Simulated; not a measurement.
Question: SnO2 (rutile, space group No. 136) is relaxed with DFT-PBE with PAW potentials. What lattice parameters of the conventional cell result?

Answer: a = 4.828 Å, c = 3.238 Å.

These are the values of the symmetrised cell.

Question: Give the free coordinates with the occupied sites.

Answer: In one choice of origin and axes:

| atom | site | symmetry | x | y | z |
|---|---|---|---|---|---|
| Sn | 2a | m.mm | 0.0000 | 0.0000 | 0.0000 |
| O | 4f | m.2m | 0.3066 | 0.3066 | 0.0000 |

Question: Is it a metal or does it have a gap at this level?

Answer: A gap of 0.68 eV, direct.

Measured, for comparison: a (Å) 4.737 [room temperature; as given in Zenji Hiroi, Progress in Solid State Chemistry (2015), arXiv:1503.02262] against 4.828; c (Å) 3.186 [room temperature; as given in Zenji Hiroi, Progress in Solid State Chemistry (2015), arXiv:1503.02262] against 3.238. The calculation is for a static lattice.

Space group P4_2/mnm (rutile). The cell was relaxed with PBE under the symmetry of its start; phonons on a q-mesh show no instability. Scalar-relativistic: spin–orbit coupling is off unless named, which matters more the heavier the elements.

Potentials: the later of the program's two PAW sets.
